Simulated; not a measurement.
# AlH₃O (triplet): wB97M-V, B2PLYP, RPA-PBE over vertical spin and charge gaps and displaced geometries, cc-pVDZ

How well do these functionals follow the top wave-function level for AlH₃O (triplet) over vertical spin and charge gaps and displaced geometries?

The runs use an electronic-structure code, Gaussian basis; cc-pVDZ, all electrons in the functionals, frozen cores in the correlation of double hybrids and RPA.

To be run: wB97M-V, B2PLYP, RPA-PBE, at charge 0, triplet; charge 0, singlet; charge 0, quintet; charge 1, doublet; charge 1, quartet; displaced geometry v1; displaced geometry v2.

30 further runs of the same task are left out: 11 for a known fault of the program, 7 that didn't finish, 12 set aside as unsound or not needed.

### Step 1. What is computed

The geometry is a PBE0/def2-TZVP stationary point (not a proven minimum).

5 atoms, charge 0, spin multiplicity 3.

Atoms are counted from 1 here; the program's logs count them from 0.

Bond lengths: Al1–O2 1.705 Å, Al1–H3 1.840 Å, Al1–H4 1.840 Å, O2–H5 0.954 Å. Angles: O2–Al1–H3 78.2°, O2–Al1–H4 78.2°, H3–Al1–H4 156.4°, Al1–O2–H5 180.0°.

Coordinates:

```xyz
5
charge 0, multiplicity 3
Al    0.0000    0.0000    0.6678
O     0.0000    0.0000   -1.0376
H     0.0000    1.8016    0.2921
H     0.0000   -1.8016    0.2921
H     0.0000    0.0000   -1.9916
```

No dispersion term is added; wB97M-V holds VV10 nonlocal correlation.

The geometry shown and the zero of energy belong to the point charge 0, triplet. The yardstick, UCCSDT(Q), and other wave-function levels (R restricted, U unrestricted, valence and pair active spaces) come from earlier runs.

### Step 2. wB97M-V, charge 0, triplet

The input, in.yaml:

```yaml
crystal:
  periodic: [false, false, false]
  atoms:
    - {symbol: Al, position_ang: [0.000000, 0.000000, 0.667829]}
    - {symbol: O, position_ang: [0.000000, 0.000000, -1.037569]}
    - {symbol: H, position_ang: [0.000000, 1.801583, 0.292106]}
    - {symbol: H, position_ang: [0.000000, -1.801583, 0.292106]}
    - {symbol: H, position_ang: [0.000000, 0.000000, -1.991619]}
basis:
  gaussian: {orbitals: cc-pVDZ}
magnetization: {spin_polarized: true, initial_magnetization: 2}
hamiltonian: {xc: {name: wB97M-V}}
output: {forces: true, orbitals: {seedname: orbitals}}
```

The run is started by

```console
$ dft run in.yaml --threads 1 --pin off --events-out ev --progress --plain --max-ram 2393MiB
```

The log of the run, cut to the lines that bear on the results:

```text
Functional definition: wB97M-V
  name "wB97M-V"
  cite "Mardirossian & Head-Gordon, J. Chem. Phys. 144, 214110 (2016) doi:10.1063/1.4952647"
  cite "Becke, J. Chem. Phys. 107, 8554 (1997) doi:10.1063/1.475007"
  cite "Vydrov & Van Voorhis, J. Chem. Phys. 133, 244103 (2010) doi:10.1063/1.3521275"
  # Of w^i u^j: cxij and so on, Table III.
[...]
  gx(w, u) = 1 - cx + cx01*u + cx10*w
  gss(w, u) = css00 + css04*u^4 + css10*w + css20*w^2 + css43*w^4*u^3
  gos(w, u) = cos00 + cos10*w + (cos20 + cos21*u)*w^2 + (cos60 + cos61*u)*w^6
[...]
      + integral(e_c_pw_mod_opposite_spin*gos(b97_w_opposite, b97_u_opposite)) + vv10(b, c)
437 factors; integrals over basis functions are off by at most 1.4e-3 eV
151 factors; integrals over basis functions are off by at most 1.0e-5 eV
[...]
mean field -8687.34959740 eV, -319.2542092074 hartree, gradient 6.3e-5 eV, S^2 2.011305; 0 other end points of the search recorded, 0 dependent functions left out
[...]
reference -8687.34963737 eV, -319.2542106763 hartree; 13, 11 occupied and 34, 36 virtual orbitals, 437 factors
Total energy: -8687.34963737 eV, -319.2542106763 hartree
Atom 0 at     0.000000     0.000000     0.667829 Å, force     0.000000    -0.000000     1.131706 eV/Å
Atom 1 at     0.000000     0.000000    -1.037569 Å, force    -0.000000     0.000000    -0.647273 eV/Å
Atom 2 at     0.000000     1.801583     0.292106 Å, force     0.000000     0.173689    -0.073665 eV/Å
Atom 3 at     0.000000    -1.801583     0.292106 Å, force    -0.000000    -0.173689    -0.073665 eV/Å
Atom 4 at     0.000000     0.000000    -1.991619 Å, force     0.000000    -0.000000    -0.337104 eV/Å
Dipole moment:     0.000000     0.000000    -0.363955 e Å
```

Wall time 8 s (1 thread of Arm Neoverse V1, shared host).

From the report: ⟨S²⟩ of the determinant 2.011 (pure triplet: 2.00).

### Step 3. wB97M-V, charge 0, singlet

Edit in.yaml of step 2 so:

```diff
@@ -10,3 +10,3 @@
   gaussian: {orbitals: cc-pVDZ}
-magnetization: {spin_polarized: true, initial_magnetization: 2}
+magnetization: {spin_polarized: true, initial_magnetization: 0}
 hamiltonian: {xc: {name: wB97M-V}}
```

The command is unchanged.

The log of the run, cut to the lines that bear on the results:

```text
Functional definition: wB97M-V
  name "wB97M-V"
  cite "Mardirossian & Head-Gordon, J. Chem. Phys. 144, 214110 (2016) doi:10.1063/1.4952647"
  cite "Becke, J. Chem. Phys. 107, 8554 (1997) doi:10.1063/1.475007"
  cite "Vydrov & Van Voorhis, J. Chem. Phys. 133, 244103 (2010) doi:10.1063/1.3521275"
  # Of w^i u^j: cxij and so on, Table III.
[...]
  gx(w, u) = 1 - cx + cx01*u + cx10*w
  gss(w, u) = css00 + css04*u^4 + css10*w + css20*w^2 + css43*w^4*u^3
  gos(w, u) = cos00 + cos10*w + (cos20 + cos21*u)*w^2 + (cos60 + cos61*u)*w^6
[...]
      + integral(e_c_pw_mod_opposite_spin*gos(b97_w_opposite, b97_u_opposite)) + vv10(b, c)
437 factors; integrals over basis functions are off by at most 1.4e-3 eV
151 factors; integrals over basis functions are off by at most 1.0e-5 eV
[...]
mean field -8689.10688498 eV, -319.3187883349 hartree, gradient 1.5e-5 eV, S^2 0.000000; 1 other end points of the search recorded, 0 dependent functions left out
[...]
reference -8689.10692721 eV, -319.3187898868 hartree; 12, 12 occupied and 35, 35 virtual orbitals, 437 factors
Total energy: -8689.10692721 eV, -319.3187898868 hartree
Atom 0 at     0.000000     0.000000     0.667829 Å, force     0.000000    -0.000000    -2.944974 eV/Å
Atom 1 at     0.000000     0.000000    -1.037569 Å, force    -0.000000    -0.000000    -1.422250 eV/Å
Atom 2 at     0.000000     1.801583     0.292106 Å, force     0.000000    -1.365927     2.115786 eV/Å
Atom 3 at     0.000000    -1.801583     0.292106 Å, force    -0.000000     1.365927     2.115786 eV/Å
Atom 4 at     0.000000     0.000000    -1.991619 Å, force     0.000000    -0.000000     0.135651 eV/Å
Dipole moment:     0.000000    -0.000000     0.268143 e Å
```

Wall time 9 s (1 thread of Arm Neoverse V1, shared host).

From the report: ⟨S²⟩ of the determinant 0.000 (pure singlet: 0.00).

From charge 0, triplet: -1.757 eV.

### Step 4. wB97M-V, charge 0, quintet

Edit in.yaml of step 3 so:

```diff
@@ -10,3 +10,3 @@
   gaussian: {orbitals: cc-pVDZ}
-magnetization: {spin_polarized: true, initial_magnetization: 0}
+magnetization: {spin_polarized: true, initial_magnetization: 4}
 hamiltonian: {xc: {name: wB97M-V}}
```

The command is unchanged.

The log of the run, cut to the lines that bear on the results:

```text
Functional definition: wB97M-V
  name "wB97M-V"
  cite "Mardirossian & Head-Gordon, J. Chem. Phys. 144, 214110 (2016) doi:10.1063/1.4952647"
  cite "Becke, J. Chem. Phys. 107, 8554 (1997) doi:10.1063/1.475007"
  cite "Vydrov & Van Voorhis, J. Chem. Phys. 133, 244103 (2010) doi:10.1063/1.3521275"
  # Of w^i u^j: cxij and so on, Table III.
[...]
  gx(w, u) = 1 - cx + cx01*u + cx10*w
  gss(w, u) = css00 + css04*u^4 + css10*w + css20*w^2 + css43*w^4*u^3
  gos(w, u) = cos00 + cos10*w + (cos20 + cos21*u)*w^2 + (cos60 + cos61*u)*w^6
[...]
      + integral(e_c_pw_mod_opposite_spin*gos(b97_w_opposite, b97_u_opposite)) + vv10(b, c)
437 factors; integrals over basis functions are off by at most 1.4e-3 eV
151 factors; integrals over basis functions are off by at most 1.0e-5 eV
[...]
mean field -8682.32547229 eV, -319.0695760152 hartree, gradient 2.9e-5 eV, S^2 6.005874; 0 other end points of the search recorded, 0 dependent functions left out
[...]
reference -8682.32551053 eV, -319.0695774203 hartree; 14, 10 occupied and 33, 37 virtual orbitals, 437 factors
Total energy: -8682.32551053 eV, -319.0695774203 hartree
Atom 0 at     0.000000     0.000000     0.667829 Å, force     0.000000    -0.000000     2.066591 eV/Å
Atom 1 at     0.000000     0.000000    -1.037569 Å, force    -0.000000    -0.000000    -0.585233 eV/Å
Atom 2 at     0.000000     1.801583     0.292106 Å, force     0.000000     1.229302    -0.732060 eV/Å
Atom 3 at     0.000000    -1.801583     0.292106 Å, force    -0.000000    -1.229302    -0.732060 eV/Å
Atom 4 at     0.000000     0.000000    -1.991619 Å, force     0.000000     0.000000    -0.017237 eV/Å
Dipole moment:    -0.000000     0.000000    -0.380867 e Å
```

Wall time 8 s (1 thread of Arm Neoverse V1, shared host).

From the report: ⟨S²⟩ of the determinant 6.006 (pure quintet: 6.00).

From charge 0, triplet: +5.024 eV.

### Step 5. wB97M-V, charge 1, doublet

Edit in.yaml of step 4 so:

```diff
@@ -10,4 +10,5 @@
   gaussian: {orbitals: cc-pVDZ}
-magnetization: {spin_polarized: true, initial_magnetization: 4}
+total_charge: 1
+magnetization: {spin_polarized: true, initial_magnetization: 1}
 hamiltonian: {xc: {name: wB97M-V}}
-output: {forces: true, orbitals: {seedname: orbitals}}
+output: {orbitals: {seedname: orbitals}}
```

The command is unchanged.

The log of the run, cut to the lines that bear on the results:

```text
Functional definition: wB97M-V
  name "wB97M-V"
  cite "Mardirossian & Head-Gordon, J. Chem. Phys. 144, 214110 (2016) doi:10.1063/1.4952647"
  cite "Becke, J. Chem. Phys. 107, 8554 (1997) doi:10.1063/1.475007"
  cite "Vydrov & Van Voorhis, J. Chem. Phys. 133, 244103 (2010) doi:10.1063/1.3521275"
  # Of w^i u^j: cxij and so on, Table III.
[...]
  gx(w, u) = 1 - cx + cx01*u + cx10*w
  gss(w, u) = css00 + css04*u^4 + css10*w + css20*w^2 + css43*w^4*u^3
  gos(w, u) = cos00 + cos10*w + (cos20 + cos21*u)*w^2 + (cos60 + cos61*u)*w^6
[...]
      + integral(e_c_pw_mod_opposite_spin*gos(b97_w_opposite, b97_u_opposite)) + vv10(b, c)
437 factors; integrals over basis functions are off by at most 1.4e-3 eV
151 factors; integrals over basis functions are off by at most 1.0e-5 eV
[...]
mean field -8680.53102209 eV, -319.0036311865 hartree, gradient 8.0e-5 eV, S^2 0.796676; 0 other end points of the search recorded, 0 dependent functions left out
reference -8680.53106378 eV, -319.0036327187 hartree; 12, 11 occupied and 35, 36 virtual orbitals, 437 factors
Total energy: -8680.53106378 eV, -319.0036327187 hartree
```

Run time: 7 s. Hardware: 1 thread of Arm Neoverse V1, shared host.

From the report: ⟨S²⟩ of the determinant 0.797 (pure doublet: 0.75).

From charge 0, triplet: +6.819 eV.

### Step 6. wB97M-V, charge 1, quartet

Edit in.yaml of step 5 so:

```diff
@@ -11,3 +11,3 @@
 total_charge: 1
-magnetization: {spin_polarized: true, initial_magnetization: 1}
+magnetization: {spin_polarized: true, initial_magnetization: 3}
 hamiltonian: {xc: {name: wB97M-V}}
```

The command is unchanged.

The log of the run, cut to the lines that bear on the results:

```text
Functional definition: wB97M-V
  name "wB97M-V"
  cite "Mardirossian & Head-Gordon, J. Chem. Phys. 144, 214110 (2016) doi:10.1063/1.4952647"
  cite "Becke, J. Chem. Phys. 107, 8554 (1997) doi:10.1063/1.475007"
  cite "Vydrov & Van Voorhis, J. Chem. Phys. 133, 244103 (2010) doi:10.1063/1.3521275"
  # Of w^i u^j: cxij and so on, Table III.
[...]
  gx(w, u) = 1 - cx + cx01*u + cx10*w
  gss(w, u) = css00 + css04*u^4 + css10*w + css20*w^2 + css43*w^4*u^3
  gos(w, u) = cos00 + cos10*w + (cos20 + cos21*u)*w^2 + (cos60 + cos61*u)*w^6
[...]
      + integral(e_c_pw_mod_opposite_spin*gos(b97_w_opposite, b97_u_opposite)) + vv10(b, c)
437 factors; integrals over basis functions are off by at most 1.4e-3 eV
151 factors; integrals over basis functions are off by at most 1.0e-5 eV
[...]
mean field -8677.07435049 eV, -318.8766008483 hartree, gradient 2.2e-5 eV, S^2 3.756533; 1 other end points of the search recorded, 0 dependent functions left out
reference -8677.07439152 eV, -318.8766023560 hartree; 13, 10 occupied and 34, 37 virtual orbitals, 437 factors
Total energy: -8677.07439152 eV, -318.8766023560 hartree
```

Wall time 7.5 s (1 thread of Arm Neoverse V1, shared host).

From the report: ⟨S²⟩ of the determinant 3.757 (pure quartet: 3.75).

From charge 0, triplet: +10.275 eV.

### Step 7. wB97M-V, displaced geometry v1

The input, in.yaml:

```yaml
crystal:
  periodic: [false, false, false]
  atoms:
    - {symbol: Al, position_ang: [0.002624, 0.005175, 0.675064]}
    - {symbol: O, position_ang: [0.001791, -0.010968, -1.041487]}
    - {symbol: H, position_ang: [0.049755, 1.849925, 0.245575]}
    - {symbol: H, position_ang: [-0.053022, -1.816055, 0.275377]}
    - {symbol: H, position_ang: [-0.095406, 0.001707, -2.059837]}
basis:
  gaussian: {orbitals: cc-pVDZ}
magnetization: {spin_polarized: true, initial_magnetization: 2}
hamiltonian: {xc: {name: wB97M-V}}
output: {forces: true, orbitals: {seedname: orbitals}}
```

The command is unchanged.

The log of the run, cut to the lines that bear on the results:

```text
Functional definition: wB97M-V
  name "wB97M-V"
  cite "Mardirossian & Head-Gordon, J. Chem. Phys. 144, 214110 (2016) doi:10.1063/1.4952647"
  cite "Becke, J. Chem. Phys. 107, 8554 (1997) doi:10.1063/1.475007"
  cite "Vydrov & Van Voorhis, J. Chem. Phys. 133, 244103 (2010) doi:10.1063/1.3521275"
  # Of w^i u^j: cxij and so on, Table III.
[...]
  gx(w, u) = 1 - cx + cx01*u + cx10*w
  gss(w, u) = css00 + css04*u^4 + css10*w + css20*w^2 + css43*w^4*u^3
  gos(w, u) = cos00 + cos10*w + (cos20 + cos21*u)*w^2 + (cos60 + cos61*u)*w^6
[...]
      + integral(e_c_pw_mod_opposite_spin*gos(b97_w_opposite, b97_u_opposite)) + vv10(b, c)
437 factors; integrals over basis functions are off by at most 1.5e-3 eV
151 factors; integrals over basis functions are off by at most 1.1e-5 eV
[...]
mean field -8687.27702052 eV, -319.2515420564 hartree, gradient 4.8e-5 eV, S^2 2.012128; 0 other end points of the search recorded, 0 dependent functions left out
[...]
reference -8687.27706041 eV, -319.2515435223 hartree; 13, 11 occupied and 34, 36 virtual orbitals, 437 factors
Total energy: -8687.27706041 eV, -319.2515435223 hartree
Atom 0 at     0.002624     0.005175     0.675064 Å, force    -0.010631    -0.041673     0.792082 eV/Å
Atom 1 at     0.001791    -0.010968    -1.041487 Å, force    -0.250827     0.085204    -3.481649 eV/Å
Atom 2 at     0.049755     1.849925     0.245575 Å, force     0.003534     0.002664    -0.056559 eV/Å
Atom 3 at    -0.053022    -1.816055     0.275377 Å, force     0.003398    -0.025707     0.012894 eV/Å
Atom 4 at    -0.095406     0.001707    -2.059837 Å, force     0.254526    -0.020488     2.733231 eV/Å
Dipole moment:    -0.042001     0.014092    -0.359563 e Å
```

Wall time 8.5 s (1 thread of Arm Neoverse V1, shared host).

From the report: ⟨S²⟩ of the determinant 2.012 (pure triplet: 2.00).

From charge 0, triplet: +0.073 eV.

### Step 8. wB97M-V, displaced geometry v2

The input, in.yaml:

```yaml
crystal:
  periodic: [false, false, false]
  atoms:
    - {symbol: Al, position_ang: [0.061756, 0.001510, 0.665029]}
    - {symbol: O, position_ang: [-0.103118, 0.009883, -1.028775]}
    - {symbol: H, position_ang: [-0.026497, 1.779043, 0.292719]}
    - {symbol: H, position_ang: [0.056611, -1.879393, 0.310933]}
    - {symbol: H, position_ang: [-0.046447, -0.096943, -2.075675]}
basis:
  gaussian: {orbitals: cc-pVDZ}
magnetization: {spin_polarized: true, initial_magnetization: 2}
hamiltonian: {xc: {name: wB97M-V}}
output: {forces: true, orbitals: {seedname: orbitals}}
```

Launched as before.

The log of the run, cut to the lines that bear on the results:

```text
Functional definition: wB97M-V
  name "wB97M-V"
  cite "Mardirossian & Head-Gordon, J. Chem. Phys. 144, 214110 (2016) doi:10.1063/1.4952647"
  cite "Becke, J. Chem. Phys. 107, 8554 (1997) doi:10.1063/1.475007"
  cite "Vydrov & Van Voorhis, J. Chem. Phys. 133, 244103 (2010) doi:10.1063/1.3521275"
  # Of w^i u^j: cxij and so on, Table III.
[...]
  gx(w, u) = 1 - cx + cx01*u + cx10*w
  gss(w, u) = css00 + css04*u^4 + css10*w + css20*w^2 + css43*w^4*u^3
  gos(w, u) = cos00 + cos10*w + (cos20 + cos21*u)*w^2 + (cos60 + cos61*u)*w^6
[...]
      + integral(e_c_pw_mod_opposite_spin*gos(b97_w_opposite, b97_u_opposite)) + vv10(b, c)
437 factors; integrals over basis functions are off by at most 1.7e-3 eV
151 factors; integrals over basis functions are off by at most 1.2e-5 eV
[...]
mean field -8687.15684274 eV, -319.2471256042 hartree, gradient 4.8e-5 eV, S^2 2.012045; 0 other end points of the search recorded, 0 dependent functions left out
[...]
reference -8687.15688297 eV, -319.2471270826 hartree; 13, 11 occupied and 34, 36 virtual orbitals, 437 factors
Total energy: -8687.15688297 eV, -319.2471270826 hartree
Atom 0 at     0.061756     0.001510     0.665029 Å, force     0.150465     0.169779     1.247919 eV/Å
Atom 1 at    -0.103118     0.009883    -1.028775 Å, force     0.082629    -0.587472    -4.801936 eV/Å
Atom 2 at    -0.026497     1.779043     0.292719 Å, force    -0.015513     0.135123     0.056772 eV/Å
Atom 3 at     0.056611    -1.879393     0.310933 Å, force    -0.030509    -0.052806    -0.183958 eV/Å
Atom 4 at    -0.046447    -0.096943    -2.075675 Å, force    -0.187073     0.335375     3.681203 eV/Å
Dipole moment:     0.030136    -0.074970    -0.386423 e Å
```

It took 9.5 s on 1 thread of Arm Neoverse V1, shared host.

From the report: ⟨S²⟩ of the determinant 2.012 (pure triplet: 2.00).

From charge 0, triplet: +0.193 eV.

### Step 9. B2PLYP, charge 0, triplet

The input, in.yaml:

```yaml
crystal:
  periodic: [false, false, false]
  atoms:
    - {symbol: Al, position_ang: [0.000000, 0.000000, 0.667829]}
    - {symbol: O, position_ang: [0.000000, 0.000000, -1.037569]}
    - {symbol: H, position_ang: [0.000000, 1.801583, 0.292106]}
    - {symbol: H, position_ang: [0.000000, -1.801583, 0.292106]}
    - {symbol: H, position_ang: [0.000000, 0.000000, -1.991619]}
basis:
  gaussian: {orbitals: cc-pVDZ}
magnetization: {spin_polarized: true, initial_magnetization: 2}
hamiltonian: {xc: {name: B2PLYP}}
correlation: {electrons: outside_noble_gas}
```

The command is unchanged.

The log of the run, cut to the lines that bear on the results:

```text
Functional definition: B2PLYP
  name "B2PLYP"
  cite "Grimme, J. Chem. Phys. 124, 034108 (2006) doi:10.1063/1.2148954"
  cite "Becke, Phys. Rev. A 38, 3098 (1988) doi:10.1103/PhysRevA.38.3098"
  cite "Lee, Yang & Parr, Phys. Rev. B 37, 785 (1988) doi:10.1103/PhysRevB.37.785"
[...]
437 factors; integrals over basis functions are off by at most 1.4e-3 eV
[...]
mean field -8681.32276963 eV, -319.0327273719 hartree, gradient 4.0e-6 eV, S^2 2.026408; 0 other end points of the search recorded, 0 dependent functions left out
6 core orbitals not correlated: weight in the atoms' cores, before any rotation towards them, 1.000 or more for the frozen orbitals, at most 0.000 for the correlated occupied ones
reference -8681.32290587 eV, -319.0327323787 hartree; 7, 5 occupied and 34, 36 virtual orbitals, 437 factors
second order -8.66377161 eV of doubles, -0.00000000 eV of singles
Total energy: -8683.66212420 eV, -319.1186970669 hartree
```

Wall time 1.9 s (1 thread of Arm Neoverse V1, shared host).

From the report: ⟨S²⟩ of the determinant 2.026 (pure triplet: 2.00).

### Step 10. B2PLYP, charge 0, singlet

Edit in.yaml of step 9 so:

```diff
@@ -10,3 +10,3 @@
   gaussian: {orbitals: cc-pVDZ}
-magnetization: {spin_polarized: true, initial_magnetization: 2}
+magnetization: {spin_polarized: true, initial_magnetization: 0}
 hamiltonian: {xc: {name: B2PLYP}}
```

The command is unchanged.

The log of the run, cut to the lines that bear on the results:

```text
Functional definition: B2PLYP
  name "B2PLYP"
  cite "Grimme, J. Chem. Phys. 124, 034108 (2006) doi:10.1063/1.2148954"
  cite "Becke, Phys. Rev. A 38, 3098 (1988) doi:10.1103/PhysRevA.38.3098"
  cite "Lee, Yang & Parr, Phys. Rev. B 37, 785 (1988) doi:10.1103/PhysRevB.37.785"
[...]
437 factors; integrals over basis functions are off by at most 1.4e-3 eV
[...]
mean field -8682.77068113 eV, -319.0859371382 hartree, gradient 3.9e-6 eV, S^2 0.065495; 5 other end points of the search recorded, 0 dependent functions left out
6 core orbitals not correlated: weight in the atoms' cores, before any rotation towards them, 1.000 or more for the frozen orbitals, at most 0.000 for the correlated occupied ones
reference -8682.77081416 eV, -319.0859420270 hartree; 6, 6 occupied and 35, 35 virtual orbitals, 437 factors
second order -9.02500093 eV of doubles, -0.00000000 eV of singles
Total energy: -8685.20756441 eV, -319.1754909470 hartree
```

Run time: 7 s. Hardware: 1 thread of Arm Neoverse V1, shared host.

From the report: ⟨S²⟩ of the determinant 0.065 (pure singlet: 0.00).

From charge 0, triplet: -1.545 eV.

### Step 11. B2PLYP, charge 0, quintet

Edit in.yaml of step 10 so:

```diff
@@ -10,3 +10,3 @@
   gaussian: {orbitals: cc-pVDZ}
-magnetization: {spin_polarized: true, initial_magnetization: 0}
+magnetization: {spin_polarized: true, initial_magnetization: 4}
 hamiltonian: {xc: {name: B2PLYP}}
```

Same command.

The log of the run, cut to the lines that bear on the results:

```text
Functional definition: B2PLYP
  name "B2PLYP"
  cite "Grimme, J. Chem. Phys. 124, 034108 (2006) doi:10.1063/1.2148954"
  cite "Becke, Phys. Rev. A 38, 3098 (1988) doi:10.1103/PhysRevA.38.3098"
  cite "Lee, Yang & Parr, Phys. Rev. B 37, 785 (1988) doi:10.1103/PhysRevB.37.785"
[...]
437 factors; integrals over basis functions are off by at most 1.4e-3 eV
[...]
mean field -8676.97033479 eV, -318.8727783419 hartree, gradient 3.1e-6 eV, S^2 6.011047; 0 other end points of the search recorded, 0 dependent functions left out
6 core orbitals not correlated: weight in the atoms' cores, before any rotation towards them, 1.000 or more for the frozen orbitals, at most 0.000 for the correlated occupied ones
reference -8676.97047213 eV, -318.8727833890 hartree; 8, 4 occupied and 33, 37 virtual orbitals, 437 factors
second order -7.56107898 eV of doubles, -0.00000000 eV of singles
Total energy: -8679.01196346 eV, -318.9478068114 hartree
```

It took 1.7 s on 1 thread of Arm Neoverse V1, shared host.

From the report: ⟨S²⟩ of the determinant 6.011 (pure quintet: 6.00).

From charge 0, triplet: +4.650 eV.

(Continued in part 2 of 2.)
